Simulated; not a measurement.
# BeO (triplet): PBE, BLYP, r2SCAN, B97M-V, PBE0, B3LYP over vertical spin and charge gaps, def2-QZVPP

Aim: run BeO (triplet) with these functionals over vertical spin and charge gaps, and hold them against the top wave-function level at the same points.

Program: an electronic-structure code, Gaussian basis. Level of theory: def2-QZVPP, all electrons in the functionals. These are calculated values, not measurements.

Plan: PBE, BLYP, r2SCAN, B97M-V, PBE0, B3LYP, at charge 0, triplet; charge 0, singlet; charge 0, quintet; charge 1, doublet; charge 1, quartet.

2 further runs of the same task are left out: 2 set aside as unsound or not needed.

## (1) The geometry

The geometry is a PBE0/def2-TZVP stationary point (not a proven minimum).

2 atoms, charge 0, spin multiplicity 3.

Atoms are counted from 1 here; the program's logs count them from 0.

Bond lengths: O1–Be2 1.468 Å.

No dispersion term is added; B97M-V holds VV10 nonlocal correlation. B3LYP takes the VWN-RPA correlation.

The geometry shown and the zero of energy belong to the point charge 0, triplet. The yardstick, UCCSD(T), and other wave-function levels (R restricted, U unrestricted, valence and pair active spaces) come from earlier runs.

## (2) PBE, charge 0, triplet

Contents of in.yaml:

```yaml
crystal:
  periodic: [false, false, false]
  atoms:
    - {symbol: O, position_ang: [0.000000, 0.000000, 0.000000]}
    - {symbol: Be, position_ang: [0.000000, 0.000000, 1.468200]}
basis:
  gaussian: {orbitals: "def2-QZVPP.json"}
magnetization: {spin_polarized: true, initial_magnetization: 2}
hamiltonian: {xc: {name: PBE}}
output: {orbitals: {seedname: orbitals}}
```

The run is started by

```
> dft run in.yaml --threads 1 --pin off --events-out ev --progress --plain --max-ram 2393MiB
```

Standard output, cut to the lines that bear on the results:

```text
Functional definition: PBE
  name "PBE"
  cite "Perdew, Burke & Ernzerhof, Phys. Rev. Lett. 77, 3865 (1996) doi:10.1103/PhysRevLett.77.3865"
  parent pbe
[...]
342 factors; their error is unknown
[...]
mean field -2443.46497441 eV, -89.7956815695 hartree, gradient 2.8e-5 eV, S^2 2.001863; 6 other end points of the search recorded, 0 dependent functions left out
reference -2443.46501303 eV, -89.7956829887 hartree; 7, 5 occupied and 86, 88 virtual orbitals, 342 factors
Total energy: -2443.46501303 eV, -89.7956829887 hartree
```

Wall time 3.1 s (1 thread of Arm Neoverse V2, shared host).

From the report: ⟨S²⟩ of the determinant 2.002 (pure triplet: 2.00).

## (3) PBE, charge 0, singlet

Edit in.yaml of step 2 so:

```diff
@@ -7,3 +7,3 @@
   gaussian: {orbitals: "def2-QZVPP.json"}
-magnetization: {spin_polarized: true, initial_magnetization: 2}
+magnetization: {spin_polarized: true, initial_magnetization: 0}
 hamiltonian: {xc: {name: PBE}}
```

Same command.

Standard output, cut to the lines that bear on the results:

```text
Functional definition: PBE
  name "PBE"
  cite "Perdew, Burke & Ernzerhof, Phys. Rev. Lett. 77, 3865 (1996) doi:10.1103/PhysRevLett.77.3865"
  parent pbe
[...]
342 factors; their error is unknown
[...]
mean field -2444.27876246 eV, -89.8255877289 hartree, gradient 6.6e-6 eV, S^2 0.023756; 17 other end points of the search recorded, 0 dependent functions left out
reference -2444.27879986 eV, -89.8255891031 hartree; 6, 6 occupied and 87, 87 virtual orbitals, 342 factors
Total energy: -2444.27879986 eV, -89.8255891031 hartree
```

It took 8.5 s on 1 thread of Arm Neoverse V2, shared host.

From the report: ⟨S²⟩ of the determinant 0.024 (pure singlet: 0.00).

From charge 0, triplet: -18.8 kcal/mol.

## (4) PBE, charge 0, quintet

Edit in.yaml of step 3 so:

```diff
@@ -7,3 +7,3 @@
   gaussian: {orbitals: "def2-QZVPP.json"}
-magnetization: {spin_polarized: true, initial_magnetization: 0}
+magnetization: {spin_polarized: true, initial_magnetization: 4}
 hamiltonian: {xc: {name: PBE}}
```

The command is unchanged.

Standard output, cut to the lines that bear on the results:

```text
Functional definition: PBE
  name "PBE"
  cite "Perdew, Burke & Ernzerhof, Phys. Rev. Lett. 77, 3865 (1996) doi:10.1103/PhysRevLett.77.3865"
  parent pbe
[...]
342 factors; their error is unknown
[...]
mean field -2436.27192738 eV, -89.5313419669 hartree, gradient 2.1e-5 eV, S^2 6.002644; 2 other end points of the search recorded, 0 dependent functions left out
reference -2436.27196575 eV, -89.5313433770 hartree; 8, 4 occupied and 85, 89 virtual orbitals, 342 factors
Total energy: -2436.27196575 eV, -89.5313433770 hartree
```

Run time: 2.4 s. Hardware: 1 thread of Arm Neoverse V2, shared host.

From the report: ⟨S²⟩ of the determinant 6.003 (pure quintet: 6.00).

From charge 0, triplet: +165.9 kcal/mol.

## (5) PBE, charge 1, doublet

Edit in.yaml of step 4 so:

```diff
@@ -7,3 +7,4 @@
   gaussian: {orbitals: "def2-QZVPP.json"}
-magnetization: {spin_polarized: true, initial_magnetization: 4}
+total_charge: 1
+magnetization: {spin_polarized: true, initial_magnetization: 1}
 hamiltonian: {xc: {name: PBE}}
```

Same command.

Standard output, cut to the lines that bear on the results:

```text
Functional definition: PBE
  name "PBE"
  cite "Perdew, Burke & Ernzerhof, Phys. Rev. Lett. 77, 3865 (1996) doi:10.1103/PhysRevLett.77.3865"
  parent pbe
[...]
342 factors; their error is unknown
[...]
mean field -2434.44843154 eV, -89.4643297308 hartree, gradient 4.4e-6 eV, S^2 0.753534; 3 other end points of the search recorded, 0 dependent functions left out
reference -2434.44846244 eV, -89.4643308664 hartree; 6, 5 occupied and 87, 88 virtual orbitals, 342 factors
Total energy: -2434.44846244 eV, -89.4643308664 hartree
```

It took 1.5 s on 1 thread of Arm Neoverse V2, shared host.

From the report: ⟨S²⟩ of the determinant 0.754 (pure doublet: 0.75).

From charge 0, triplet: +207.9 kcal/mol.

## (6) PBE, charge 1, quartet

Edit in.yaml of step 5 so:

```diff
@@ -8,3 +8,3 @@
 total_charge: 1
-magnetization: {spin_polarized: true, initial_magnetization: 1}
+magnetization: {spin_polarized: true, initial_magnetization: 3}
 hamiltonian: {xc: {name: PBE}}
```

Launched as before.

Standard output, cut to the lines that bear on the results:

```text
Functional definition: PBE
  name "PBE"
  cite "Perdew, Burke & Ernzerhof, Phys. Rev. Lett. 77, 3865 (1996) doi:10.1103/PhysRevLett.77.3865"
  parent pbe
[...]
342 factors; their error is unknown
[...]
mean field -2430.65474813 eV, -89.3249144367 hartree, gradient 1.1e-5 eV, S^2 3.752559; 1 other end points of the search recorded, 0 dependent functions left out
reference -2430.65479156 eV, -89.3249160327 hartree; 7, 4 occupied and 86, 89 virtual orbitals, 342 factors
Total energy: -2430.65479156 eV, -89.3249160327 hartree
```

Run time: 1.1 s. Hardware: 1 thread of Arm Neoverse V2, shared host.

From the report: ⟨S²⟩ of the determinant 3.753 (pure quartet: 3.75).

From charge 0, triplet: +295.4 kcal/mol.

## (7) BLYP, charge 0, triplet

Contents of in.yaml:

```yaml
crystal:
  periodic: [false, false, false]
  atoms:
    - {symbol: O, position_ang: [0.000000, 0.000000, 0.000000]}
    - {symbol: Be, position_ang: [0.000000, 0.000000, 1.468200]}
basis:
  gaussian: {orbitals: "def2-QZVPP.json"}
magnetization: {spin_polarized: true, initial_magnetization: 2}
hamiltonian: {xc: {name: BLYP}}
```

Same command.

Standard output, cut to the lines that bear on the results:

```text
Functional definition: BLYP
  name "BLYP"
  cite "Becke, Phys. Rev. A 38, 3098 (1988) doi:10.1103/PhysRevA.38.3098"
  cite "Lee, Yang & Parr, Phys. Rev. B 37, 785 (1988) doi:10.1103/PhysRevB.37.785"
[...]
342 factors; their error is unknown
[...]
mean field -2446.28918375 eV, -89.8994693483 hartree, gradient 2.3e-5 eV, S^2 2.001953; 6 other end points of the search recorded, 0 dependent functions left out
reference -2446.28942574 eV, -89.8994782415 hartree; 7, 5 occupied and 86, 88 virtual orbitals, 342 factors
Total energy: -2446.28942574 eV, -89.8994782415 hartree
```

Run time: 3 s. Hardware: 1 thread of Arm Neoverse V2, shared host.

From the report: ⟨S²⟩ of the determinant 2.002 (pure triplet: 2.00).

## (8) BLYP, charge 0, singlet

Edit in.yaml of step 7 so:

```diff
@@ -7,3 +7,3 @@
   gaussian: {orbitals: "def2-QZVPP.json"}
-magnetization: {spin_polarized: true, initial_magnetization: 2}
+magnetization: {spin_polarized: true, initial_magnetization: 0}
 hamiltonian: {xc: {name: BLYP}}
```

The command is unchanged.

Standard output, cut to the lines that bear on the results:

```text
Functional definition: BLYP
  name "BLYP"
  cite "Becke, Phys. Rev. A 38, 3098 (1988) doi:10.1103/PhysRevA.38.3098"
  cite "Lee, Yang & Parr, Phys. Rev. B 37, 785 (1988) doi:10.1103/PhysRevB.37.785"
[...]
342 factors; their error is unknown
[...]
mean field -2447.15216242 eV, -89.9311832296 hartree, gradient 5.7e-6 eV, S^2 0.022735; 16 other end points of the search recorded, 0 dependent functions left out
reference -2447.15240869 eV, -89.9311922798 hartree; 6, 6 occupied and 87, 87 virtual orbitals, 342 factors
Total energy: -2447.15240869 eV, -89.9311922798 hartree
```

It took 9 s on 1 thread of Arm Neoverse V2, shared host.

From the report: ⟨S²⟩ of the determinant 0.023 (pure singlet: 0.00).

From charge 0, triplet: -19.9 kcal/mol.

## (9) BLYP, charge 0, quintet

Edit in.yaml of step 8 so:

```diff
@@ -7,3 +7,3 @@
   gaussian: {orbitals: "def2-QZVPP.json"}
-magnetization: {spin_polarized: true, initial_magnetization: 0}
+magnetization: {spin_polarized: true, initial_magnetization: 4}
 hamiltonian: {xc: {name: BLYP}}
```

Same command.

Standard output, cut to the lines that bear on the results:

```text
Functional definition: BLYP
  name "BLYP"
  cite "Becke, Phys. Rev. A 38, 3098 (1988) doi:10.1103/PhysRevA.38.3098"
  cite "Lee, Yang & Parr, Phys. Rev. B 37, 785 (1988) doi:10.1103/PhysRevB.37.785"
[...]
342 factors; their error is unknown
[...]
mean field -2438.88572351 eV, -89.6273972029 hartree, gradient 2.9e-5 eV, S^2 6.002752; 3 other end points of the search recorded, 0 dependent functions left out
reference -2438.88598905 eV, -89.6274069613 hartree; 8, 4 occupied and 85, 89 virtual orbitals, 342 factors
Total energy: -2438.88598905 eV, -89.6274069613 hartree
```

Wall time 1.7 s (1 thread of Arm Neoverse V2, shared host).

From the report: ⟨S²⟩ of the determinant 6.003 (pure quintet: 6.00).

From charge 0, triplet: +170.7 kcal/mol.

## (10) BLYP, charge 1, doublet

Edit in.yaml of step 9 so:

```diff
@@ -7,3 +7,4 @@
   gaussian: {orbitals: "def2-QZVPP.json"}
-magnetization: {spin_polarized: true, initial_magnetization: 4}
+total_charge: 1
+magnetization: {spin_polarized: true, initial_magnetization: 1}
 hamiltonian: {xc: {name: BLYP}}
```

The command is unchanged.

Standard output, cut to the lines that bear on the results:

```text
Functional definition: BLYP
  name "BLYP"
  cite "Becke, Phys. Rev. A 38, 3098 (1988) doi:10.1103/PhysRevA.38.3098"
  cite "Lee, Yang & Parr, Phys. Rev. B 37, 785 (1988) doi:10.1103/PhysRevB.37.785"
[...]
342 factors; their error is unknown
[...]
mean field -2437.35267486 eV, -89.5710587042 hartree, gradient 3.1e-5 eV, S^2 0.753808; 4 other end points of the search recorded, 0 dependent functions left out
reference -2437.35290433 eV, -89.5710671371 hartree; 6, 5 occupied and 87, 88 virtual orbitals, 342 factors
Total energy: -2437.35290433 eV, -89.5710671371 hartree
```

It took 3 s on 1 thread of Arm Neoverse V2, shared host.

From the report: ⟨S²⟩ of the determinant 0.754 (pure doublet: 0.75).

From charge 0, triplet: +206.1 kcal/mol.

## (11) BLYP, charge 1, quartet

Edit in.yaml of step 10 so:

```diff
@@ -8,3 +8,3 @@
 total_charge: 1
-magnetization: {spin_polarized: true, initial_magnetization: 1}
+magnetization: {spin_polarized: true, initial_magnetization: 3}
 hamiltonian: {xc: {name: BLYP}}
```

Launched as before.

Standard output, cut to the lines that bear on the results:

```text
Functional definition: BLYP
  name "BLYP"
  cite "Becke, Phys. Rev. A 38, 3098 (1988) doi:10.1103/PhysRevA.38.3098"
  cite "Lee, Yang & Parr, Phys. Rev. B 37, 785 (1988) doi:10.1103/PhysRevB.37.785"
[...]
342 factors; their error is unknown
[...]
mean field -2433.49929964 eV, -89.4294497768 hartree, gradient 1.1e-5 eV, S^2 3.752610; 1 other end points of the search recorded, 0 dependent functions left out
reference -2433.49955681 eV, -89.4294592276 hartree; 7, 4 occupied and 86, 89 virtual orbitals, 342 factors
Total energy: -2433.49955681 eV, -89.4294592276 hartree
```

It took 1.1 s on 1 thread of Arm Neoverse V2, shared host.

From the report: ⟨S²⟩ of the determinant 3.753 (pure quartet: 3.75).

From charge 0, triplet: +294.9 kcal/mol.

## (12) r2SCAN, charge 0, triplet

Contents of in.yaml:

```yaml
crystal:
  periodic: [false, false, false]
  atoms:
    - {symbol: O, position_ang: [0.000000, 0.000000, 0.000000]}
    - {symbol: Be, position_ang: [0.000000, 0.000000, 1.468200]}
basis:
  gaussian: {orbitals: "def2-QZVPP.json"}
magnetization: {spin_polarized: true, initial_magnetization: 2}
hamiltonian: {xc: {name: r2SCAN}}
```

Launched as before.

Standard output, cut to the lines that bear on the results:

```text
Functional definition: r2SCAN
  name "r2SCAN"
  cite "Furness, Kaplan, Ning, Perdew & Sun, J. Phys. Chem. Lett. 11, 8208 (2020) doi:10.1021/acs.jpclett.0c02405"
  cite "Furness, Kaplan, Ning, Perdew & Sun, J. Phys. Chem. Lett. 11, 9248 (2020) doi:10.1021/acs.jpclett.0c03077"
  parent r2scan
[...]
342 factors; their error is unknown
[...]
mean field -2445.33122282 eV, -89.8642649335 hartree, gradient 1.8e-5 eV, S^2 2.003514; 1 other end points of the search recorded, 0 dependent functions left out
reference -2445.33123965 eV, -89.8642655519 hartree; 7, 5 occupied and 86, 88 virtual orbitals, 342 factors
Total energy: -2445.33123965 eV, -89.8642655519 hartree
```

Run time: 2.1 s. Hardware: 1 thread of Arm Neoverse V2, shared host.

From the report: ⟨S²⟩ of the determinant 2.004 (pure triplet: 2.00).

## (13) r2SCAN, charge 0, singlet

Edit in.yaml of step 12 so:

```diff
@@ -7,3 +7,3 @@
   gaussian: {orbitals: "def2-QZVPP.json"}
-magnetization: {spin_polarized: true, initial_magnetization: 2}
+magnetization: {spin_polarized: true, initial_magnetization: 0}
 hamiltonian: {xc: {name: r2SCAN}}
```

Launched as before.

Standard output, cut to the lines that bear on the results:

```text
Functional definition: r2SCAN
  name "r2SCAN"
  cite "Furness, Kaplan, Ning, Perdew & Sun, J. Phys. Chem. Lett. 11, 8208 (2020) doi:10.1021/acs.jpclett.0c02405"
  cite "Furness, Kaplan, Ning, Perdew & Sun, J. Phys. Chem. Lett. 11, 9248 (2020) doi:10.1021/acs.jpclett.0c03077"
  parent r2scan
[...]
342 factors; their error is unknown
[...]
mean field -2445.71504217 eV, -89.8783700347 hartree, gradient 2.8e-6 eV, S^2 0.120531; 15 other end points of the search recorded, 0 dependent functions left out
reference -2445.71506198 eV, -89.8783707627 hartree; 6, 6 occupied and 87, 87 virtual orbitals, 342 factors
Total energy: -2445.71506198 eV, -89.8783707627 hartree
```

Run time: 18 s. Hardware: 1 thread of Arm Neoverse V2, shared host.

From the report: ⟨S²⟩ of the determinant 0.121 (pure singlet: 0.00).

From charge 0, triplet: -8.9 kcal/mol.

## (14) r2SCAN, charge 0, quintet

Edit in.yaml of step 13 so:

```diff
@@ -7,3 +7,3 @@
   gaussian: {orbitals: "def2-QZVPP.json"}
-magnetization: {spin_polarized: true, initial_magnetization: 0}
+magnetization: {spin_polarized: true, initial_magnetization: 4}
 hamiltonian: {xc: {name: r2SCAN}}
```

Same command.

Standard output, cut to the lines that bear on the results:

```text
Functional definition: r2SCAN
  name "r2SCAN"
  cite "Furness, Kaplan, Ning, Perdew & Sun, J. Phys. Chem. Lett. 11, 8208 (2020) doi:10.1021/acs.jpclett.0c02405"
  cite "Furness, Kaplan, Ning, Perdew & Sun, J. Phys. Chem. Lett. 11, 9248 (2020) doi:10.1021/acs.jpclett.0c03077"
  parent r2scan
[...]
342 factors; their error is unknown
[...]
mean field -2438.28803276 eV, -89.6054324731 hartree, gradient 7.7e-6 eV, S^2 6.005071; 3 other end points of the search recorded, 0 dependent functions left out
reference -2438.28804980 eV, -89.6054330991 hartree; 8, 4 occupied and 85, 89 virtual orbitals, 342 factors
Total energy: -2438.28804980 eV, -89.6054330991 hartree
```

It took 3.2 s on 1 thread of Arm Neoverse V2, shared host.

From the report: ⟨S²⟩ of the determinant 6.005 (pure quintet: 6.00).

From charge 0, triplet: +162.4 kcal/mol.

## (15) r2SCAN, charge 1, doublet

Edit in.yaml of step 14 so:

```diff
@@ -7,3 +7,4 @@
   gaussian: {orbitals: "def2-QZVPP.json"}
-magnetization: {spin_polarized: true, initial_magnetization: 4}
+total_charge: 1
+magnetization: {spin_polarized: true, initial_magnetization: 1}
 hamiltonian: {xc: {name: r2SCAN}}
```

Same command.

Standard output, cut to the lines that bear on the results:

```text
Functional definition: r2SCAN
  name "r2SCAN"
  cite "Furness, Kaplan, Ning, Perdew & Sun, J. Phys. Chem. Lett. 11, 8208 (2020) doi:10.1021/acs.jpclett.0c02405"
  cite "Furness, Kaplan, Ning, Perdew & Sun, J. Phys. Chem. Lett. 11, 9248 (2020) doi:10.1021/acs.jpclett.0c03077"
  parent r2scan
[...]
342 factors; their error is unknown
[...]
mean field -2436.30029433 eV, -89.5323844329 hartree, gradient 2.6e-5 eV, S^2 0.755331; 1 other end points of the search recorded, 0 dependent functions left out
reference -2436.30030339 eV, -89.5323847659 hartree; 6, 5 occupied and 87, 88 virtual orbitals, 342 factors
Total energy: -2436.30030339 eV, -89.5323847659 hartree
```

It took 2.4 s on 1 thread of Arm Neoverse V2, shared host.

From the report: ⟨S²⟩ of the determinant 0.755 (pure doublet: 0.75).

From charge 0, triplet: +208.3 kcal/mol.

## (16) r2SCAN, charge 1, quartet

Edit in.yaml of step 15 so:

```diff
@@ -8,3 +8,3 @@
 total_charge: 1
-magnetization: {spin_polarized: true, initial_magnetization: 1}
+magnetization: {spin_polarized: true, initial_magnetization: 3}
 hamiltonian: {xc: {name: r2SCAN}}
```

Launched as before.

Standard output, cut to the lines that bear on the results:

```text
Functional definition: r2SCAN
  name "r2SCAN"
  cite "Furness, Kaplan, Ning, Perdew & Sun, J. Phys. Chem. Lett. 11, 8208 (2020) doi:10.1021/acs.jpclett.0c02405"
  cite "Furness, Kaplan, Ning, Perdew & Sun, J. Phys. Chem. Lett. 11, 9248 (2020) doi:10.1021/acs.jpclett.0c03077"
  parent r2scan
[...]
342 factors; their error is unknown
[...]
mean field -2432.68312778 eV, -89.3994560140 hartree, gradient 2.0e-5 eV, S^2 3.754862; 1 other end points of the search recorded, 0 dependent functions left out
reference -2432.68314281 eV, -89.3994565663 hartree; 7, 4 occupied and 86, 89 virtual orbitals, 342 factors
Total energy: -2432.68314281 eV, -89.3994565663 hartree
```

It took 2 s on 1 thread of Arm Neoverse V2, shared host.

From the report: ⟨S²⟩ of the determinant 3.755 (pure quartet: 3.75).

From charge 0, triplet: +291.7 kcal/mol.

## (17) B97M-V, charge 0, triplet

Contents of in.yaml:

```yaml
crystal:
  periodic: [false, false, false]
  atoms:
    - {symbol: O, position_ang: [0.000000, 0.000000, 0.000000]}
    - {symbol: Be, position_ang: [0.000000, 0.000000, 1.468200]}
basis:
  gaussian: {orbitals: "def2-QZVPP.json"}
magnetization: {spin_polarized: true, initial_magnetization: 2}
hamiltonian: {xc: {name: B97M-V}}
```

The command is unchanged.

Standard output, cut to the lines that bear on the results:

```text
Functional definition: B97M-V
  name "B97M-V"
  cite "Mardirossian & Head-Gordon, J. Chem. Phys. 142, 074111 (2015) doi:10.1063/1.4907719"
  cite "Becke, J. Chem. Phys. 107, 8554 (1997) doi:10.1063/1.475007"
  cite "Vydrov & Van Voorhis, J. Chem. Phys. 133, 244103 (2010) doi:10.1063/1.3521275"
  # Of w^i u^j: cxij and so on, Table III.
[...]
  gx(w, u) = cx00 + cx01*u + cx02*u^2 + (cx10 + cx11*u)*w
[...]
  gos(w, u) = cos00 + cos01*u + cos03*u^3 + cos10*w + cos32*w^3*u^2
[...]
      + integral(e_c_pw_mod_opposite_spin*gos(b97_w_opposite, b97_u_opposite)) + vv10(b, c)
342 factors; their error is unknown
[...]
mean field -2446.36602538 eV, -89.9022932263 hartree, gradient 6.6e-5 eV, S^2 2.003359; 1 other end points of the search recorded, 0 dependent functions left out
reference -2446.36607919 eV, -89.9022952036 hartree; 7, 5 occupied and 86, 88 virtual orbitals, 342 factors
Total energy: -2446.36607919 eV, -89.9022952036 hartree
```

It took 3.6 s on 1 thread of Arm Neoverse V2, shared host.

From the report: ⟨S²⟩ of the determinant 2.003 (pure triplet: 2.00).

## (18) B97M-V, charge 0, singlet

Edit in.yaml of step 17 so:

```diff
@@ -7,3 +7,3 @@
   gaussian: {orbitals: "def2-QZVPP.json"}
-magnetization: {spin_polarized: true, initial_magnetization: 2}
+magnetization: {spin_polarized: true, initial_magnetization: 0}
 hamiltonian: {xc: {name: B97M-V}}
```

The command is unchanged.

Standard output, cut to the lines that bear on the results:

```text
Functional definition: B97M-V
  name "B97M-V"
  cite "Mardirossian & Head-Gordon, J. Chem. Phys. 142, 074111 (2015) doi:10.1063/1.4907719"
  cite "Becke, J. Chem. Phys. 107, 8554 (1997) doi:10.1063/1.475007"
  cite "Vydrov & Van Voorhis, J. Chem. Phys. 133, 244103 (2010) doi:10.1063/1.3521275"
  # Of w^i u^j: cxij and so on, Table III.
[...]
  gx(w, u) = cx00 + cx01*u + cx02*u^2 + (cx10 + cx11*u)*w
[...]
  gos(w, u) = cos00 + cos01*u + cos03*u^3 + cos10*w + cos32*w^3*u^2
[...]
      + integral(e_c_pw_mod_opposite_spin*gos(b97_w_opposite, b97_u_opposite)) + vv10(b, c)
342 factors; their error is unknown
[...]
mean field -2446.84915782 eV, -89.9200480161 hartree, gradient 9.9e-6 eV, S^2 0.000000; 11 other end points of the search recorded, 0 dependent functions left out
reference -2446.84921368 eV, -89.9200500688 hartree; 6, 6 occupied and 87, 87 virtual orbitals, 342 factors
Total energy: -2446.84921368 eV, -89.9200500688 hartree
```

It took 21 s on 1 thread of Arm Neoverse V2, shared host.

From the report: ⟨S²⟩ of the determinant 0.000 (pure singlet: 0.00).

From charge 0, triplet: -11.1 kcal/mol.

## (19) B97M-V, charge 0, quintet

Edit in.yaml of step 18 so:

```diff
@@ -7,3 +7,3 @@
   gaussian: {orbitals: "def2-QZVPP.json"}
-magnetization: {spin_polarized: true, initial_magnetization: 0}
+magnetization: {spin_polarized: true, initial_magnetization: 4}
 hamiltonian: {xc: {name: B97M-V}}
```

Same command.

Standard output, cut to the lines that bear on the results:

```text
Functional definition: B97M-V
  name "B97M-V"
  cite "Mardirossian & Head-Gordon, J. Chem. Phys. 142, 074111 (2015) doi:10.1063/1.4907719"
  cite "Becke, J. Chem. Phys. 107, 8554 (1997) doi:10.1063/1.475007"
  cite "Vydrov & Van Voorhis, J. Chem. Phys. 133, 244103 (2010) doi:10.1063/1.3521275"
  # Of w^i u^j: cxij and so on, Table III.
[...]
  gx(w, u) = cx00 + cx01*u + cx02*u^2 + (cx10 + cx11*u)*w
[...]
  gos(w, u) = cos00 + cos01*u + cos03*u^3 + cos10*w + cos32*w^3*u^2
[...]
      + integral(e_c_pw_mod_opposite_spin*gos(b97_w_opposite, b97_u_opposite)) + vv10(b, c)
342 factors; their error is unknown
[...]
mean field -2439.20387123 eV, -89.6390889160 hartree, gradient 2.8e-5 eV, S^2 6.005131; 3 other end points of the search recorded, 0 dependent functions left out
reference -2439.20392407 eV, -89.6390908579 hartree; 8, 4 occupied and 85, 89 virtual orbitals, 342 factors
Total energy: -2439.20392407 eV, -89.6390908579 hartree
```

Wall time 5.5 s (1 thread of Arm Neoverse V2, shared host).

From the report: ⟨S²⟩ of the determinant 6.005 (pure quintet: 6.00).

From charge 0, triplet: +165.2 kcal/mol.

(Part 1 of 2 ends here.)
